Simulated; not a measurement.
According to plane-wave PAW r²SCAN, SiC in the 4H polytype structure (P6_3mc) relaxes to a = 3.078 Å, c = 10.078 Å. Si on 2b has 4 nearest neighbours from 1.89 Å (tetrahedral); Si on 2a has 4 nearest neighbours from 1.88 Å (tetrahedral); C on 2b has 4 nearest neighbours from 1.88 Å (tetrahedral); C on 2a has 4 nearest neighbours from 1.89 Å (tetrahedral). Against the elements it lies at -0.30 eV/atom, with no fitted shifts.

It is gapped at this level: 2.60 eV (indirect). The valence maximum lies at Γ and the conduction minimum at M (3 equivalent valleys). HSE06 on the same cell gives 3.14 eV. Electrons at the band edge weigh 0.28, 0.31, 0.54 mₑ (principal values).

An equation-of-state fit gives a bulk modulus of 228 GPa. The relaxed-ion elastic constants in GPa are C11 = 526, C12 = 110, C13 = 51.2, C33 = 575, C44 = 172. The elastic constants imply a Debye temperature near 1190 K. Perturbation theory gives ε∞ = 6.54 (xx = yy), 6.79 (zz). Letting the ions move raises it to ε0 = 9.75 (xx = yy), 10.4 (zz). Born charges are Si +2.68 to +2.78, C -2.73 e. The phonon dispersion is stable (no imaginary branch). Without the LO–TO term the highest mode at Γ lies at 929 cm^-1. Bader charges are Si +2.87 to +2.88, C -2.88 to -2.87 e.

Measured, for comparison: gap (eV) 3.26 [temperature not stated; as given in Daiki Deguchi, Kazunori Sato, Hiori Kino et al., Japanese Journal of Applied Physics (2016), arXiv:1512.06930] against 2.60; HSE06 3.14. The calculation is for a static lattice.

The r²SCAN relaxation kept the symmetry of its start. The references are the lowest solids computed at this level, not always the standard phases.

Potentials: the earlier of the program's two PAW sets. The files were generated under PBE; for other functionals the program regenerates the frozen cores, and for LDA and PBEsol the local potential too.
